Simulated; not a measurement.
## Data sheet: InAs (DFT)

InAs:
```
InAs
1.0
    0.00000     3.05416     3.05416
    3.05416     0.00000     3.05416
    3.05416     3.05416     0.00000
As In
1 1
Direct
  0.75000   0.75000   0.75000
  0.00000   0.00000   0.00000
```

Space group F-43m (No. 216), zinc blende; conventional cell a = 6.1083 Å, b = 6.1083 Å, c = 6.1083 Å, α = 90.00°, β = 90.00°, γ = 90.00°.

Method: the unnamed program at the r²SCAN level (PAW). Geometry: relaxed at this level of theory. Other levels are named where they apply.

### Cell and energy

* **Volume per atom**: 28.49 Å³
* **Density**: 5.53 g/cm³

### Electronic structure

- Band gap: 0.08 eV (direct)
- Valence-band maximum: at Γ
- Conduction-band minimum: at Γ
- HSE06 gap on the r²SCAN cell: 0.36 eV
- Gap with spin–orbit coupling: none (metallic)

### Mechanics

- Bulk modulus (Birch–Murnaghan fit) = 57.2 GPa
- Pressure derivative B′ = 4.8
- Elastic constants (relaxed ions, GPa) = C11 = 83.0, C12 = 45.2, C44 = 37.9
- Mechanical stability = stable (all eigenvalues of C positive)
- Hill bulk and shear moduli = 57.8 and 28.7 GPa
- Young's modulus = 73.8 GPa
- Poisson's ratio = 0.29
- Debye temperature from the elastic constants = 248 K

### Phonons

* **Highest zone-centre frequency (without LO–TO term)**: 210 cm⁻¹
* **Zone-centre stability**: no imaginary mode at Γ
* **Dynamical stability on the path**: stable (no imaginary branch)
* **Zero-point energy**: 27.0 meV/atom
* **Vibrational entropy at 300 K**: 38.6 J/(K·mol of atoms)

### Charges

Bader charges: As -0.84, In +0.84 e

Measured values beside these (the calculation is for a static lattice, so differences also hold thermal and zero-point effects unless the basis says static lattice):

| quantity | measured | r²SCAN | basis and source |
|---|---|---|---|
| gap (eV) | 0.44 | 0.08 (0.00 with spin–orbit coupling); HSE06 0.36 | E0, Γ; static lattice; as given in arXiv:2302.06325 |
| a (Å) | 6.047 | 6.108 | static lattice; 0 K; static lattice: zero-point anharmonic expansion removed; as given in Daniel Mejia-Rodriguez, S. B. Trickey, Physical review. B. (2018), arXiv:1807.09216 |
| B₀ (GPa) | 58.6 | 57.2 | static lattice; 0 K; 0 K value with the zero-point phonon effect removed; as given in Daniel Mejia-Rodriguez, S. B. Trickey, Physical review. B. (2018), arXiv:1807.09216 |
| G_Hill (GPa) | 29.5 | 28.7 | temperature not stated; as given in Cormac Toher, Corey Oses, Jose J. Plata et al., Physical Review Materials (2017), arXiv:1611.05714 |
| C11 (GPa) | 83.3 | 83.0 | temperature not stated; as given in arXiv:1811.08464 |
| C12 (GPa) | 45.0 | 45.2 | temperature not stated; as given in M. Råsander, M. A. Moram, The Journal of Chemical Physics (2015), arXiv:1505.02379 |
| C44 (GPa) | 39.6 | 37.9 | temperature not stated; as given in arXiv:1811.08464 |
| ω_TO (cm⁻¹) | 217 | 210 | room temperature; as given in arXiv:1704.04770 |

The cell was relaxed with r²SCAN under the symmetry of its start. Scalar-relativistic: spin–orbit coupling is off unless named, which matters more the heavier the elements.

Potentials: the later of the program's two PAW sets.
